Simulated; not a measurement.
# Equilibrium lattice constant a of some cubic elemental solids other than molecular ones

Method: PBE0-D3(BJ) (PAW). References are measured values corrected to a static lattice. The table is a random draw of 10 from 27 solids with such references.

Values in Å.

```tsv
solid	reference	PBE0-D3(BJ)	error (%)
fcc Rh	3.794	3.744	-1.32
antiferromagnetic bcc Cr	2.877	2.994	+4.07
fcc Au	4.062	4.069	+0.17
grey tin (α-Sn)	6.477	6.462	-0.23
bcc K	5.212¶	5.199	-0.25
fcc Pd	3.876	3.854	-0.57
fcc Ag	4.062	4.052	-0.25
bcc Na	4.214	4.095	-2.82
bcc Li	3.449¶	3.343	-3.07
fcc Pb	4.902¶	4.910	+0.16
```

Over these 10 solids the mean error is -0.41 %, the mean absolute error 1.29 % (median 0.41 %), and the worst case antiferromagnetic bcc Cr at +4.07 %; the value is too low in 7 of 10 cases. Over all 27, from unrounded values, the mean error is -0.70 % and the mean absolute error 1.17 % (median 0.95 %).

All these references are brought to a static lattice.

Spin–orbit coupling is left out, also for the solids with elements from indium on (fcc Au, grey tin (α-Sn), fcc Pb); its size isn't shown.

¶ marks references of a special kind: bcc K, 5.212 Å (measured, low-temperature or extrapolated to 0 K; zero-point anharmonic expansion removed; as tabulated in Csonka et al. (2009), arXiv:0903.4037); bcc Li, 3.449 Å (measured, low-temperature or extrapolated to 0 K; zero-point anharmonic expansion removed, our sources range from 3.443 to 3.453; as tabulated in Csonka et al. (2009), arXiv:0903.4037); fcc Pb, 4.902 Å (measured, low-temperature or extrapolated to 0 K; zero-point anharmonic expansion removed, our sources range from 4.902 to 4.912; as tabulated in Csonka et al. (2009), arXiv:0903.4037).

Exact exchange on metals is sensitive to the k mesh.

Differences are worked out from the printed values.

Caveats: the cell is over a tenth larger than the published one: the level's own overestimate first of all, though another phase or state, or a fault of the published cell, is possible (antiferromagnetic bcc Cr); the commensurate order stands in for chromium's spin-density wave, and the size of the moments varies much between levels (antiferromagnetic bcc Cr). The program's density-functional and Hartree–Fock values are scalar-relativistic unless marked +SOC, with PAW data made under PBE.

The program's runs of these crystals have no spin polarisation, but for antiferromagnetic bcc Cr. Meta-GGAs and exact exchange favour moments, which can bear on fcc Rh, antiferromagnetic bcc Cr, fcc Pd.

Density-functional runs with spin start from opposed moments for antiferromagnetic bcc Cr.

Not in this set, of the elemental solids other than molecular ones with a reference value in our tables and a result at some level: 19 for a reference at room or unstated temperature; 4 for a high-temperature or high-pressure phase; 2 for no value at PBE0-D3(BJ) (not run, a failed fit, an unstable or unbound cell, or a value held back for tests). These can be a level's best or worst cases. At least 1 more with a reference value is held back for tests. Solids without a released value at any level aren't counted. Layered and molecular crystals are counted apart. The metals Ce to Yb are counted apart.

References as tabulated in Mejia-Rodriguez and Trickey (2018), arXiv:1807.09216; Csonka et al. (2009), arXiv:0903.4037; Levämäki et al. (2014), arXiv:1402.3671.

The program is a code for electronic structure.
